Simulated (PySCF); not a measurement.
# SiCl2: electronic structure in real space

Aim: take SiCl2 and compute its lowest excited states, analyse its density (charges, bond critical points, surface potential), measure its response to a uniform field, localise its valence orbitals and pull one bond apart with RHF, UHF and CASSCF.

Computed with PySCF 2.14.0. Level: levels as typed in each script, gas phase, geometry from GFN2-xTB.

## Step 1: The starting structure

SMILES `Cl[Si]Cl`, 3 atoms, charge 0, spin multiplicity 1.

Bond lengths: Cl1–Si2 2.052 Å, Si2–Cl3 2.052 Å. Angles: Cl1–Si2–Cl3 101.1°.

Geometry (Å):

```
Cl    1.58440   -0.38037    0.00000
Si    0.00005    0.92372    0.00000
Cl   -1.58445   -0.38034    0.00000
```

## Step 2: Excited states (wB97X/def2-tzvp)

input.py reads:

```python
import numpy as np
from pyscf import gto, scf, dft, tdscf
from pyscf.scf import atom_ks, atom_hf
from scipy.linalg import block_diag

def solve(mol, dm0=None, hcore=None):
    mf = (dft.UKS if mol.spin else dft.RKS)(mol, xc='wb97x')
    mf.grids.level = 3
    mf = mf.density_fit(auxbasis='def2-universal-jkfit')
    mf.conv_tol, mf.max_cycle = 1e-8, 80
    if hcore is not None:
        mf.get_hcore = lambda *args: hcore
    mf.kernel(dm0)
    if not mf.converged:
        mf = mf.newton().run(mf.mo_coeff, mf.mo_occ, max_cycle=30)
    assert mf.converged, 'SCF not converged'
    return mf

mol = gto.M(atom='''
Cl     1.58440    -0.38037     0.00000
Si     0.00005     0.92372     0.00000
Cl    -1.58445    -0.38034     0.00000
''', basis='def2-tzvp', charge=0, spin=0, verbose=4)
mf = solve(mol)
td = mf.TDA()
td.nstates, td.singlet, td.conv_tol = 6, True, 1e-5
td.kernel()
td.analyze()
x, y = np.array([p[0] for p in td.xy]), np.array([p[1] + 0 * p[0] for p in td.xy])
f, mu = td.oscillator_strength(), td.transition_dipole()
nto = [td.get_nto(state=i + 1, verbose=4) for i in range(len(td.e))]
# spherically averaged free atoms, for the promolecule
atm = atom_ks.get_atm_nrks(mol, xc='wb97x')
pro = block_diag(*[(atm[a[0]][2] * atm[a[0]][3]) @ atm[a[0]][2].T for a in mol._atom])
np.savez('result.npz', e=td.e, f=f, ok=td.converged, w=[n[0] for n in nto], nto=[n[1] for n in nto], x=x, y=y, c=mf.mo_coeff, occ=mf.mo_occ, eps=mf.mo_energy, pro=pro, mu=mu)
```

Launch:

```sh
> OMP_NUM_THREADS=1 python input.py
```

Standard output:

```text
[ENV] PYSCF_TMPDIR <dir>
[ENV] PYSCF_MAX_MEMORY 1650
[INPUT] verbose = 4
[INPUT] num. atoms = 3
[INPUT] num. electrons = 48
[INPUT] charge = 0
[INPUT] spin (= nelec alpha-beta = 2S) = 0
[INPUT] symmetry False subgroup None
[INPUT] Mole.unit = angstrom
[INPUT] Symbol           X                Y                Z      unit          X                Y                Z       unit  Magmom
[INPUT]  1 Cl     1.584400000000  -0.380370000000   0.000000000000 AA    2.994082071761  -0.718795126001   0.000000000000 Bohr   0.0
[INPUT]  2 Si     0.000050000000   0.923720000000   0.000000000000 AA    0.000094486306   1.745577815783   0.000000000000 Bohr   0.0
[INPUT]  3 Cl    -1.584450000000  -0.380340000000   0.000000000000 AA   -2.994176558067  -0.718738434217   0.000000000000 Bohr   0.0

nuclear repulsion = 171.009195881347
number of shells = 39
number of NR pGTOs = 189
number of NR cGTOs = 111
basis = def2-tzvp
ecp = {}

******** <class 'pyscf.df.df_jk.DFRKS'> ********
method = DFRKS
initial guess = minao
damping factor = 0
level_shift factor = 0
DIIS = <class 'pyscf.scf.diis.CDIIS'>
diis_start_cycle = 1
diis_space = 8
diis_damp = 0
SCF conv_tol = 1e-08
SCF conv_tol_grad = None
SCF max_cycles = 80
direct_scf = False
XC library pyscf.dft.libxc version 7.0.0
    S. Lehtola, C. Steigemann, M. J.T. Oliveira, and M. A.L. Marques.,  SoftwareX 7, 1–5 (2018)
XC functionals = wb97x
    J.-D. Chai and M. Head-Gordon.,  J. Chem. Phys. 128, 084106 (2008)
radial grids:
    Treutler-Ahlrichs [JCP 102, 346 (1995); DOI:10.1063/1.469408] (M4) radial grids

becke partition: Becke, JCP 88, 2547 (1988); DOI:10.1063/1.454033
pruning grids: <function nwchem_prune at 0xfe30d02d0040>
grids dens level: 3
symmetrized grids: False
atomic radii adjust function: <function treutler_atomic_radii_adjust at 0xfe30d02d0680>
small_rho_cutoff = 0
Set gradient conv threshold to 0.0001
Initial guess from minao.
tot grids = 56944
******** <class 'pyscf.df.df.DF'> ********
auxbasis = def2-universal-jkfit
******** <class 'pyscf.df.df.DF'> ********
auxbasis = auxmol.basis = def2-universal-jkfit
init E= -1210.09193696034
  HOMO = -0.271526105944766  LUMO = -0.0741035519642033  gap/eV = 5.37214
cycle= 1 E= -1209.93136225876  delta_E= 0.161  |g|= 0.392  |ddm|= 1.55
  HOMO = -0.382730984709927  LUMO = -0.069064547400437  gap/eV = 8.53530
cycle= 2 E= -1209.95285923071  delta_E= -0.0215  |g|= 0.351  |ddm|= 0.705
  HOMO = -0.365994173100606  LUMO = -0.0299426810961805  gap/eV = 9.14443
cycle= 3 E= -1209.98133709166  delta_E= -0.0285  |g|= 0.0212  |ddm|= 0.277
  HOMO = -0.363631294623996  LUMO = -0.0254429563147021  gap/eV = 9.20257
cycle= 4 E= -1209.98155034031  delta_E= -0.000213  |g|= 0.00655  |ddm|= 0.0452
  HOMO = -0.363498553202476  LUMO = -0.0248892138070538  gap/eV = 9.21403
cycle= 5 E= -1209.98159469487  delta_E= -4.44e-05  |g|= 0.00169  |ddm|= 0.0258
  HOMO = -0.363746454893246  LUMO = -0.0252239028194836  gap/eV = 9.21167
cycle= 6 E= -1209.98159761701  delta_E= -2.92e-06  |g|= 0.000496  |ddm|= 0.00583
  HOMO = -0.363701207475465  LUMO = -0.0251846260331696  gap/eV = 9.21151
cycle= 7 E= -1209.98159784417  delta_E= -2.27e-07  |g|= 0.000166  |ddm|= 0.00157
  HOMO = -0.363702573537157  LUMO = -0.0251867811530531  gap/eV = 9.21148
cycle= 8 E= -1209.98159786527  delta_E= -2.11e-08  |g|= 3.3e-05  |ddm|= 0.000437
  HOMO = -0.363697806267037  LUMO = -0.0251826226995959  gap/eV = 9.21147
cycle= 9 E= -1209.98159786607  delta_E= -8.05e-10  |g|= 1.03e-05  |ddm|= 7.47e-05
  HOMO = -0.363698458704032  LUMO = -0.0251835261207312  gap/eV = 9.21146
Extra cycle  E= -1209.98159786612  delta_E= -4.25e-11  |g|= 5.22e-06  |ddm|= 1.73e-05
converged SCF energy = -1209.98159786612

******** <class 'pyscf.tdscf.rks.TDA'> for <class 'pyscf.df.df_jk.DFRKS'> ********
nstates = 6 singlet
deg_eia_thresh = 1.000e-03
wfnsym = None
conv_tol = 1e-05
eigh lindep = 1e-12
eigh level_shift = 0
eigh max_cycle = 100

Excitation energies (eV)
[4.04869101 5.45423475 6.35973367 6.97589182 7.06680637 7.33323464]

** Singlet excitation energies and oscillator strengths **
Excited State   1:      4.04869 eV    306.23 nm  f=0.0595
      24 -> 25       -0.69815
Excited State   2:      5.45423 eV    227.32 nm  f=0.0000
      23 -> 25        0.70165
Excited State   3:      6.35973 eV    194.95 nm  f=0.0037
      22 -> 25       -0.63170
      24 -> 26        0.28982
Excited State   4:      6.97589 eV    177.73 nm  f=0.0119
      20 -> 25       -0.69819
Excited State   5:      7.06681 eV    175.45 nm  f=0.0762
      21 -> 25       -0.38384
      24 -> 27        0.58145
Excited State   6:      7.33323 eV    169.07 nm  f=0.4346
      22 -> 25        0.25023
      23 -> 27        0.19988
      24 -> 26        0.61318

** Transition electric dipole moments (AU) **
state          X           Y           Z        Dip. S.      Osc.
  1        -0.0000      0.0000     -0.7745      0.5998      0.0595
  2         0.0000      0.0000     -0.0000      0.0000      0.0000
  3        -0.1537      0.0001     -0.0000      0.0236      0.0037
  4         0.0000      0.0000     -0.2642      0.0698      0.0119
  5         0.0004      0.6636      0.0000      0.4404      0.0762
  6         1.5553      0.0005      0.0000      2.4188      0.4346

** Transition velocity dipole moments (imaginary part, AU) **
state          X           Y           Z        Dip. S.      Osc.
  1         0.0000      0.0000      0.0383      0.0015      0.0066
  2         0.0000      0.0000     -0.0000      0.0000      0.0000
  3         0.0236      0.0000     -0.0000      0.0006      0.0016
  4         0.0000      0.0000     -0.0148      0.0002      0.0006
  5         0.0000      0.2107      0.0000      0.0444      0.1140
  6         0.2226      0.0001     -0.0000      0.0495      0.1225

** Transition magnetic dipole moments (imaginary part, AU) **
state          X           Y           Z
  1         1.3547     -0.0001      0.0000
  2        -0.0000     -0.4487      0.0000
  3         0.0000     -0.0000      0.5242
  4         0.2335      0.0002      0.0000
  5        -0.0000      0.0000      0.0002
  6        -0.0000      0.0000      2.1327
State 1: 4.04869 eV  NTO largest component 0.9904830572778223
    occ-NTO: 0.996941 (MO #24)
    vir-NTO: 0.994984 (MO #25)
State 2: 5.45423 eV  NTO largest component 0.9936005340158969
    occ-NTO: 0.999892 (MO #23)
    vir-NTO: 0.995571 (MO #25)
State 3: 6.35973 eV  NTO largest component 0.8023316237952961
    occ-NTO: 1.000000 (MO #22)
    vir-NTO: 0.997352 (MO #25)
State 4: 6.97589 eV  NTO largest component 0.987012168355957
    occ-NTO: 0.998770 (MO #20)
    vir-NTO: 0.995035 (MO #25)
State 5: 7.06681 eV  NTO largest component 0.697627800161568
    occ-NTO: 0.997953 (MO #24)
    vir-NTO: 0.986264 (MO #27)
State 6: 7.33323 eV  NTO largest component 0.7530050972392482
    occ-NTO: 0.999929 (MO #24)
    vir-NTO: 0.999396 (MO #26)
Spherically averaged atomic KS for {'Cl', 'Si'}

******** <class 'pyscf.scf.atom_ks.AtomSphAverageRKS'> ********
method = AtomSphAverageRKS
initial guess = vsap
damping factor = 0
level_shift factor = 0
diis_start_cycle = 1
diis_space = 12
SCF conv_tol = 1e-09
SCF conv_tol_grad = None
SCF max_cycles = 50
direct_scf = True
direct_scf_tol = 1e-13
XC library pyscf.dft.libxc version 7.0.0
    S. Lehtola, C. Steigemann, M. J.T. Oliveira, and M. A.L. Marques.,  SoftwareX 7, 1–5 (2018)
XC functionals = wb97x
    J.-D. Chai and M. Head-Gordon.,  J. Chem. Phys. 128, 084106 (2008)
radial grids:
    Treutler-Ahlrichs [JCP 102, 346 (1995); DOI:10.1063/1.469408] (M4) radial grids

becke partition: Becke, JCP 88, 2547 (1988); DOI:10.1063/1.454033
pruning grids: <function nwchem_prune at 0xfe30d02d0040>
grids dens level: 3
symmetrized grids: False
atomic radii adjust function: <function treutler_atomic_radii_adjust at 0xfe30d02d0680>
User specified grid scheme (100, 434)
small_rho_cutoff = 0
Set gradient conv threshold to 3.16228e-05
tot grids = 23744
init E= -288.999598925093
cycle= 1 E= -289.002872948614  delta_E= -0.00327  |g|=    0  |ddm|= 0.0856
cycle= 2 E= -289.003022248229  delta_E= -0.000149  |g|=    0  |ddm|= 0.0334
cycle= 3 E= -289.003047817027  delta_E= -2.56e-05  |g|=    0  |ddm|= 0.0135
cycle= 4 E= -289.003053140555  delta_E= -5.32e-06  |g|=    0  |ddm|= 0.00727
cycle= 5 E= -289.003054288768  delta_E= -1.15e-06  |g|=    0  |ddm|= 0.00327
cycle= 6 E= -289.003054537926  delta_E= -2.49e-07  |g|=    0  |ddm|= 0.00157
cycle= 7 E= -289.003054592051  delta_E= -5.41e-08  |g|=    0  |ddm|= 0.000728
cycle= 8 E= -289.003054603811  delta_E= -1.18e-08  |g|=    0  |ddm|= 0.000341
cycle= 9 E= -289.003054606366  delta_E= -2.55e-09  |g|=    0  |ddm|= 0.000159
cycle= 10 E= -289.003054607056  delta_E= -6.89e-10  |g|=    0  |ddm|= 4.2e-05
Extra cycle  E= -289.003054607071  delta_E= -1.56e-11  |g|=    0  |ddm|= 1.26e-05
Atomic HF for atom  Cl  converged. SCF energy = -289.003054607071

******** <class 'pyscf.scf.atom_ks.AtomSphAverageRKS'> ********
method = AtomSphAverageRKS
initial guess = vsap
damping factor = 0
level_shift factor = 0
diis_start_cycle = 1
diis_space = 12
SCF conv_tol = 1e-09
SCF conv_tol_grad = None
SCF max_cycles = 50
direct_scf = True
direct_scf_tol = 1e-13
XC library pyscf.dft.libxc version 7.0.0
    S. Lehtola, C. Steigemann, M. J.T. Oliveira, and M. A.L. Marques.,  SoftwareX 7, 1–5 (2018)
XC functionals = wb97x
    J.-D. Chai and M. Head-Gordon.,  J. Chem. Phys. 128, 084106 (2008)
radial grids:
    Treutler-Ahlrichs [JCP 102, 346 (1995); DOI:10.1063/1.469408] (M4) radial grids

becke partition: Becke, JCP 88, 2547 (1988); DOI:10.1063/1.454033
pruning grids: <function nwchem_prune at 0xfe30d02d0040>
grids dens level: 3
symmetrized grids: False
atomic radii adjust function: <function treutler_atomic_radii_adjust at 0xfe30d02d0680>
User specified grid scheme (100, 434)
small_rho_cutoff = 0
Set gradient conv threshold to 3.16228e-05
tot grids = 24008
init E= -118.167477671771
cycle= 1 E= -118.171001998141  delta_E= -0.00352  |g|=    0  |ddm|= 0.0962
cycle= 2 E= -118.171243196976  delta_E= -0.000241  |g|=    0  |ddm|= 0.0308
cycle= 3 E= -118.171286321529  delta_E= -4.31e-05  |g|=    0  |ddm|= 0.0135
cycle= 4 E= -118.171294818986  delta_E= -8.5e-06  |g|=    0  |ddm|= 0.00728
cycle= 5 E= -118.171296517251  delta_E= -1.7e-06  |g|=    0  |ddm|= 0.00306
cycle= 6 E= -118.171296857698  delta_E= -3.4e-07  |g|=    0  |ddm|= 0.00147
cycle= 7 E= -118.171296925989  delta_E= -6.83e-08  |g|=    0  |ddm|= 0.000639
cycle= 8 E= -118.171296939691  delta_E= -1.37e-08  |g|=    0  |ddm|= 0.000293
cycle= 9 E= -118.171296942441  delta_E= -2.75e-09  |g|=    0  |ddm|= 0.00013
cycle= 10 E= -118.171296942992  delta_E= -5.51e-10  |g|=    0  |ddm|= 5.85e-05
Extra cycle  E= -118.171296943103  delta_E= -1.11e-10  |g|=    0  |ddm|= 2.61e-05
Atomic HF for atom  Si  converged. SCF energy = -118.171296943103
```

Wall time 2.3 min (1 thread of Arm Neoverse V2, shared host); peak memory 0.5 GiB.

The free atoms at the end serve only for the promolecule density; their printed energies are not used.

## Step 3: Analysis of result.npz

TDA singlet states:

| state | energy (eV) | f | leading pair's weight |
| --- | --- | --- | --- |
| S1 | 4.05 | 0.059 | 0.99 |
| S2 | 5.45 | 0.000 | 0.99 |
| S3 | 6.36 | 0.004 | 0.80 |
| S4 | 6.98 | 0.012 | 0.99 |
| S5 | 7.07 | 0.076 | 0.70 |
| S6 | 7.33 | 0.435 | 0.75 |

Natural transition orbitals.

4.05 eV (306 nm), f = 0.059, σ or n → π*; the leading pair carries 99 %; hole on Si2 (56 %) and Cl1 and Cl3 (22 % each), electron on Si2 (73 %) and Cl1 and Cl3 (14 % each); their centroids lie 0.0 Å apart. In canonical orbitals it is mainly HOMO → LUMO (98 %). The HOMO–LUMO gap is 9.21 eV.

Unrelaxed difference density.

0.63 e is displaced in all, of which about 0.2 e passes between atoms: Cl1 and Cl3 (0.08 e each) lose electrons and Si2 (0.16 e) gain them. The state: 4.05 eV (306 nm), f = 0.059, σ or n → π*; the leading pair carries 99 %; hole on Si2 (56 %) and Cl1 and Cl3 (22 % each), electron on Si2 (73 %) and Cl1 and Cl3 (14 % each); their centroids lie 0.0 Å apart.

[end of part 1 of 4]
